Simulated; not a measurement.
According to DFT-PBEsol with PAW potentials, Na in the bcc (W type) structure (Im-3m) relaxes to a = 4.171 Å.

Electronic character: metallic (no gap).

The bulk modulus is 7.9 GPa. The relaxed-ion elastic constants in GPa are C11 = 8.8, C12 = 7.4, C44 = 6.4. The elastic constants imply a Debye temperature near 165 K.

Measured, for comparison: a (Å) 4.214 [static lattice; 0 K; as given in Daniel Mejia-Rodriguez, S. B. Trickey, Physical review. B. (2018), arXiv:1807.09216] against 4.171; B₀ (GPa) 7.9 [static lattice; 0 K; as given in Daniel Mejia-Rodriguez, S. B. Trickey, Physical review. B. (2018), arXiv:1807.09216] against 7.9; C11 (GPa) 8.2 [temperature not stated; as given in arXiv:1601.06701] against 8.8. The calculation is for a static lattice.

The PBEsol relaxation kept the symmetry of its start. As this level gives no gap, shear constants depend on the k-mesh and smearing (Fermi–Dirac, 0.1 eV here).

Potentials: the earlier of the program's two PAW sets. The files were generated under PBE; for other functionals the program regenerates the frozen cores, and for LDA and PBEsol the local potential too.
